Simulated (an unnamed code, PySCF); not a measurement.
Gas-phase enthalpy of formation at 298 K, by the atomisation route, of singlet methylene ([CH2] in SMILES; CH2). This is the lowest singlet, an excited state: methylene's ground state is a triplet, which lies lower and isn't treated here. Geometries: B3LYP-D3(BJ)/def2-TZVP minima from the unnamed code. Cores are frozen in the correlated levels unless marked. Open shells are spin-unrestricted. No spin-orbit coupling. Non-relativistic. Basis-set limits of correlation are two-point, X^-3; Hartree-Fock from the larger set (for Q and 5 zeta extrapolated as (X+1)exp(-9√X)). Unstable Hartree-Fock reference: [CH2] (CH2). Thermal terms are rigid-rotor harmonic-oscillator values from B3LYP-D3(BJ) frequencies (PySCF) at 298.15 K and 1 atm. 1 Eh = 627.5095 kcal/mol.

```
species      count  E, CCSD(T)/CBS(cc-pVQZ,cc-pV5Z) (unnamed code) (Eh)  E, PBE/def2-TZVPD (unnamed code) (Eh)  measured ΔHf at 0 K (kcal/mol)  H(298) - H(0) of the element (kcal/mol)
-----------  -----  ---------------------------------------------  -------------------------------  ------------------------------  ---------------------------------------
[CH2] (CH2)      1                                      -39.07767                        -39.07991                               -                                        -
C atom           1                                      -37.78969                        -37.79605                          169.98                                     0.25
H atom           2                                       -0.50000                         -0.49962                           51.63                                     1.01
```

Molecule: zero-point energy 10.41, H(298) - H(0) 2.37 kcal/mol. The route leaves out scalar relativity and anharmonic zero-point terms, the atoms' spin-orbit terms, and in the frozen-core level the core correlation. Atomic data: G2/97 table in ASE.

### Question
Work out De, D0 and ΔHf at 0 and 298 K at both levels, and their errors against the measured value.

### Answer

The atoms' values sum to 273.24 (0 K) and 2.27 (thermal), in kcal/mol.
- CCSD(T)/CBS(cc-pVQZ,cc-pV5Z): De = 180.71; D0 = 180.71 - 10.41 = 170.30; ΔHf(0 K) = 273.24 - 170.30 = 102.94; ΔHf(298 K) = 102.94 + 2.37 - 2.27 = 103.04; error +0.2.
- PBE/def2-TZVPD: De = 178.60; D0 = 178.60 - 10.41 = 168.19; ΔHf(0 K) = 273.24 - 168.19 = 105.05; ΔHf(298 K) = 105.05 + 2.37 - 2.27 = 105.15; error +2.4.
Measured, for the singlet: 102.8 kcal/mol (G2/97 table in ASE (Curtiss et al.)). This is an older compilation, not checked against later work.
